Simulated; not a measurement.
# MgNH+ (doublet): one geometry, many settings

What do other methods and options give for MgNH+ (doublet) at this geometry, and how long do they take?

Program: an electronic-structure code, Gaussian basis. Level of theory: the settings change from run to run. These are calculated values, not measurements.

15 further runs of the same task are left out: 4 for a known fault of the program, 2 that didn't finish, 9 set aside as unsound or not needed.

## 1. What is computed

The geometry is a PBE0/def2-TZVP stationary point (not a proven minimum) of the parent state, kept for this charge and spin.

3 atoms, charge 1, spin multiplicity 2.

Atoms are counted from 1 here; the program's logs count them from 0.

Bond lengths: N1–Mg2 1.854 Å, N1–H3 1.028 Å. Angles: Mg2–N1–H3 110.2°.

Geometry (Å):

```
N     0.0000   -0.1198    1.1307
Mg    0.0000    0.0354   -0.7166
H     0.0000    0.8114    1.5656
```

## 2. BCCD(T) on UHF/6-31G

The input, in.yaml:

```yaml
crystal:
  periodic: [false, false, false]
  atoms:
    - {symbol: N, position_ang: [0.000000, -0.119822, 1.130739]}
    - {symbol: Mg, position_ang: [0.000000, 0.035402, -0.716556]}
    - {symbol: H, position_ang: [0.000000, 0.811440, 1.565553]}
basis:
  gaussian: {orbitals: 6-31G}
total_charge: 1
magnetization: {spin_polarized: true, initial_magnetization: 1}
correlation: {method: bccd_t, electrons: all, diis_vectors: 12}
scf: {lower_state_search: off}
```

Command:

```sh
> dft run in.yaml --threads 1 --pin off --events-out ev --progress --plain --max-ram 2393MiB
```

Output, cut to the lines that bear on the results:

```text
Functional definition: HF
  name "HF"
  cite "Fock, Z. Phys. 61, 126 (1930) doi:10.1007/BF01340294"
  parent pbe
[...]
296 factors; integrals over basis functions are off by at most 2.7e-4 eV
[...]
mean field -6919.70026489 eV, -254.2942943936 hartree, gradient 2.2e-6 eV, S^2 1.525542; 0 other end points of the search recorded, 0 dependent functions left out
reference -6919.70026489 eV, -254.2942943936 hartree; 10, 9 occupied and 14, 15 virtual orbitals, 296 factors
second order -1.93331369 eV of doubles, -0.00000000 eV of singles
cycle   1  -2.20859399 eV  change   -2.8e-1 eV  update   7.5e-2
[...]
cycle  21  -2.71982735 eV  change   -4.2e-6 eV  update   3.6e-6
perturbative correction -0.11602482 eV, -0.0042638333 hartree
Total energy: -6922.53611706 eV, -254.3985100386 hartree
Checks for a lower state left out: stability, starts, cluster_reference, orbital_swaps, neighbouring_geometries, increment
```

Run time: 3.3 s. Hardware: 1 thread of AMD EPYC, shared host.

From the report: ⟨S²⟩ of the determinant 1.526 (pure doublet: 0.75); correlation -2.8359 eV; largest double amplitude 0.12. The determinant is far from a pure spin state, so its energy mixes those of several spin states (harmless only where they are near-degenerate, as at dissociation).

## 3. NEVPT2(3,5)/6-31G*

The input, in.yaml:

```yaml
crystal:
  periodic: [false, false, false]
  atoms:
    - {symbol: N, position_ang: [0.000000, -0.119822, 1.130739]}
    - {symbol: Mg, position_ang: [0.000000, 0.035402, -0.716556]}
    - {symbol: H, position_ang: [0.000000, 0.811440, 1.565553]}
basis:
  gaussian: {orbitals: "6-31G*"}
total_charge: 1
magnetization: {spin_polarized: false, initial_magnetization: 1}
correlation: {method: sc_nevpt2, electrons: outside_noble_gas, active_space: {window: {electrons: 3, orbitals: 5}, states: [{multiplicity: 2, weights: [0.5, 0.5, 1, 1]}, {multiplicity: 4, weights: [1]}], root: 3}}
output: {forces: true}
```

The command is unchanged.

Output, cut to the lines that bear on the results:

```text
Functional definition: HF
  name "HF"
  cite "Fock, Z. Phys. 61, 126 (1930) doi:10.1007/BF01340294"
  parent pbe
[...]
578 factors; integrals over basis functions are off by at most 1.8e-7 eV
[...]
mean field -6919.82652310 eV, -254.2989342972 hartree, gradient 1.9e-6 eV, S^2 0.750000; 6 other end points of the search recorded, 0 dependent functions left out
reference -6919.82652310 eV, -254.2989342972 hartree; 10, 9 occupied and 26, 27 virtual orbitals, 578 factors
state -6920.72930497 eV, -254.3321109190 hartree
state -6919.51559476 eV, -254.2875078911 hartree
state -6918.43159998 eV, -254.2476718180 hartree
state -6917.70753844 eV, -254.2210630472 hartree
state -6920.72930497 eV, -254.3321109190 hartree; corrected -6924.13374997 eV, -254.4572219651 hartree
state -6919.51559476 eV, -254.2875078911 hartree; corrected -6923.20438035 eV, -254.4230682614 hartree
state -6918.43159998 eV, -254.2476718180 hartree; corrected -6921.77871266 eV, -254.3706759402 hartree
state -6917.70753844 eV, -254.2210630472 hartree; corrected -6920.89814941 eV, -254.3383158377 hartree
state -6919.54955685 eV, -254.2887559750 hartree
state -6919.54955685 eV, -254.2887559750 hartree; corrected -6922.62013582 eV, -254.4015976708 hartree
[...]
Total energy: -6920.89814941 eV, -254.3383158377 hartree
Atom 0 at     0.000000    -0.119822     1.130739 Å, force     0.000000    -0.093314     4.027264 eV/Å
Atom 1 at     0.000000     0.035402    -0.716556 Å, force    -0.000000    -0.091108    -5.153010 eV/Å
Atom 2 at     0.000000     0.811440     1.565553 Å, force     0.000000     0.184422     1.125746 eV/Å
Dipole moment:     0.000000     0.265235     0.167482 e Å
```

Wall time 6.5 s (1 thread of AMD EPYC, shared host).

From the report: 26 determinants; active occupations (of the averaged states) 1.30, 0.94, 0.73, 0.02, 0.01.

## 4. MRCISD+Q(relaxed)(5,6)/STO-3G

The input, in.yaml:

```yaml
crystal:
  periodic: [false, false, false]
  atoms:
    - {symbol: N, position_ang: [0.000000, -0.119822, 1.130739]}
    - {symbol: Mg, position_ang: [0.000000, 0.035402, -0.716556]}
    - {symbol: H, position_ang: [0.000000, 0.811440, 1.565553]}
basis:
  gaussian: {orbitals: STO-3G}
total_charge: 1
magnetization: {spin_polarized: false, initial_magnetization: 1}
correlation: {method: fic_mrcisd_q_relaxed, electrons: all, active_space: {window: {electrons: 5, orbitals: 6}, states: [{multiplicity: 2, weights: [1, 1, 1]}]}}
```

The command is unchanged.

Output, cut to the lines that bear on the results:

```text
Functional definition: HF
  name "HF"
  cite "Fock, Z. Phys. 61, 126 (1930) doi:10.1007/BF01340294"
  parent pbe
[...]
242 factors; integrals over basis functions are off by at most 1.7e-7 eV
[...]
mean field -6836.67974219 eV, -251.2433464575 hartree, gradient 3.5e-6 eV, S^2 0.750000; 2 other end points of the search recorded, 0 dependent functions left out
reference -6836.67974219 eV, -251.2433464575 hartree; 10, 9 occupied and 5, 6 virtual orbitals, 242 factors
state -6838.02476153 eV, -251.2927750067 hartree
state -6835.74426461 eV, -251.2089682906 hartree
state -6834.55901834 eV, -251.1654112936 hartree
contracted CI cycle   1: correlation 0.00000000 eV, 0.0000000000 hartree, residual 9.85e0 eV
contracted CI cycle   2: correlation -0.98544040 eV, -0.0362142669 hartree, residual 1.86e0 eV
contracted CI cycle   3: correlation -1.05109065 eV, -0.0386268688 hartree, residual 6.10e-1 eV
[...]
contracted CI cycle  13: correlation -1.30198339 eV, -0.0478470071 hartree, residual 2.93e-2 eV
contracted CI cycle  14: correlation -1.30199202 eV, -0.0478473242 hartree, residual 7.00e-3 eV
contracted CI cycle  15: correlation -1.30199305 eV, -0.0478473619 hartree, residual 3.63e-3 eV
contracted CI cycle  16: correlation -1.30199325 eV, -0.0478473692 hartree, residual 2.73e-3 eV
contracted CI cycle  17: correlation -1.30199334 eV, -0.0478473729 hartree, residual 1.98e-3 eV
state -6834.54909827 eV, -251.1650467377 hartree; corrected -6835.89010126 eV, -251.2143276887 hartree
state -6837.70920431 eV, -251.2811784926 hartree; corrected -6839.12256936 eV, -251.3331187000 hartree
state -6835.95124671 eV, -251.2165747426 hartree; corrected -6837.26703904 eV, -251.2649292188 hartree
state -6834.54909827 eV, -251.1650467377 hartree; corrected -6835.89010126 eV, -251.2143276887 hartree
WARN: the results are in doubt because another end's mean lies 0.039 eV lower, and its corrected mean 0.043 eV higher
Total energy: -6837.42656989 eV, -251.2707918692 hartree
In doubt: another end's mean lies 0.039 eV lower, and its corrected mean 0.043 eV higher
```

It took 17 s on 1 thread of AMD EPYC, shared host.

From the report: 148 determinants; active occupations (of the averaged states) 1.96, 1.31, 1.31, 0.38, 0.02, 0.01. Mind the lines of doubt at the end of the log.

## 5. CCSD on ROHF/def2-SVP

The input, in.yaml:

```yaml
crystal:
  periodic: [false, false, false]
  atoms:
    - {symbol: N, position_ang: [0.000000, -0.119822, 1.130739]}
    - {symbol: Mg, position_ang: [0.000000, 0.035402, -0.716556]}
    - {symbol: H, position_ang: [0.000000, 0.811440, 1.565553]}
basis:
  gaussian: {orbitals: def2-SVP}
total_charge: 1
magnetization: {spin_polarized: false, initial_magnetization: 1}
correlation: {method: ccsd, electrons: valence}
scf: {lower_state_search: light}
output: {forces: true}
```

The command is unchanged.

Output, cut to the lines that bear on the results:

```text
Functional definition: HF
  name "HF"
  cite "Fock, Z. Phys. 61, 126 (1930) doi:10.1007/BF01340294"
  parent pbe
[...]
341 factors; integrals over basis functions are off by at most 5.4e-4 eV
[...]
mean field -6916.99867096 eV, -254.1950126477 hartree, gradient 4.4e-6 eV, S^2 0.750000; 7 other end points of the search recorded, 0 dependent functions left out
[...]
determinant -6916.99867096 eV, -254.1950126477 hartree, with singles and doubles -6921.92611573 eV, -254.3760929032 hartree
determinant -6916.34136217 eV, -254.1708569951 hartree, with singles and doubles -6921.15926254 eV, -254.3479115680 hartree
determinant -6914.32140260 eV, -254.0966248501 hartree, with singles and doubles -6918.55181717 eV, -254.2520897182 hartree
determinant -6916.23893668 eV, -254.1670929280 hartree, with singles and doubles -6921.92058094 eV, -254.3758895033 hartree
[...]
unrestricted determinant -6917.39781826 eV, -254.2096810402 hartree, S^2 1.4539
2 core orbitals not correlated: weight in the atoms' cores, before any rotation towards them, 1.000 or more for the frozen orbitals, at most 0.000 for the correlated occupied ones
reference -6916.99867096 eV, -254.1950126477 hartree; 8, 7 occupied and 27, 28 virtual orbitals, 341 factors
second order -4.42937583 eV of doubles, -0.06541361 eV of singles
cycle   1  -4.93498501 eV  change   -1.2e-6 eV  update   3.4e-6
[...]
cycle   7  -4.93498434 eV  change    1.4e-8 eV  update   2.0e-7
[...]
Total energy: -6921.93365530 eV, -254.3763699772 hartree
Atom 0 at     0.000000    -0.119822     1.130739 Å, force     0.000000    -0.090303     1.616836 eV/Å
Atom 1 at     0.000000     0.035402    -0.716556 Å, force    -0.000000    -0.079546    -2.224756 eV/Å
Atom 2 at     0.000000     0.811440     1.565553 Å, force    -0.000000     0.169849     0.607919 eV/Å
Dipole moment:    -0.000000     0.237370    -1.364247 e Å
```

It took 20 s on 1 thread of AMD EPYC, shared host.

From the report: correlation -4.9350 eV; T1 0.033; largest double amplitude 0.08.

## 6. CCSDT(Q)/def2-mTZVP

The input, in.yaml:

```yaml
crystal:
  periodic: [false, false, false]
  atoms:
    - {symbol: N, position_ang: [0.000000, -0.119822, 1.130739]}
    - {symbol: Mg, position_ang: [0.000000, 0.035402, -0.716556]}
    - {symbol: H, position_ang: [0.000000, 0.811440, 1.565553]}
basis:
  gaussian: {orbitals: def2-mTZVP}
total_charge: 1
magnetization: {spin_polarized: true, initial_magnetization: 1}
hamiltonian: {xc: {name: r2SCAN}}
correlation: {method: ccsdt_q, electrons: outside_noble_gas}
accuracy: high
scf: {omitted_lower_state_checks: [cluster_reference]}
```

Same command.

Output, cut to the lines that bear on the results:

```text
Functional definition: r2SCAN
  name "r2SCAN"
  cite "Furness, Kaplan, Ning, Perdew & Sun, J. Phys. Chem. Lett. 11, 8208 (2020) doi:10.1021/acs.jpclett.0c02405"
  cite "Furness, Kaplan, Ning, Perdew & Sun, J. Phys. Chem. Lett. 11, 9248 (2020) doi:10.1021/acs.jpclett.0c03077"
  parent r2scan
[...]
665 factors; integrals over basis functions are off by at most 3.9e-9 eV
[...]
mean field -6939.50414094 eV, -255.0220734147 hartree, gradient 2.4e-8 eV, S^2 0.882026; 4 other end points of the search recorded, 0 dependent functions left out
6 core orbitals not correlated: weight in the atoms' cores, before any rotation towards them, 1.000 or more for the frozen orbitals, at most 0.000 for the correlated occupied ones
reference -6920.44324024 eV, -254.3215982340 hartree; 4, 3 occupied and 26, 27 virtual orbitals, 665 factors
second order -4.42743690 eV of doubles, -0.15661855 eV of singles
cycle   1  -4.58442922 eV  change   -1.2e-2 eV  update   7.7e-2
[...]
cycle  38  -5.00725327 eV  change  -3.1e-10 eV  update  5.0e-10
perturbative correction -0.01558986 eV, -0.0005729168 hartree
WARN: these amplitudes may be one of several solutions (largest doubles amplitude 0.13, level shift 0.07 eV)
Total energy: -6925.46608337 eV, -254.5061843144 hartree
Checks for a lower state left out: cluster_reference
```

It took 41 s on 1 thread of AMD EPYC, shared host.

From the report: ⟨S²⟩ of the determinant 0.882 (pure doublet: 0.75); correlation -5.0228 eV; T1 0.036; largest double amplitude 0.13. The orbitals are Kohn-Sham ones, so correlation energy and T1 don't compare with those on Hartree-Fock orbitals. The report flags that the cluster equations may have other roots.

(Part 1 of 2 ends here.)
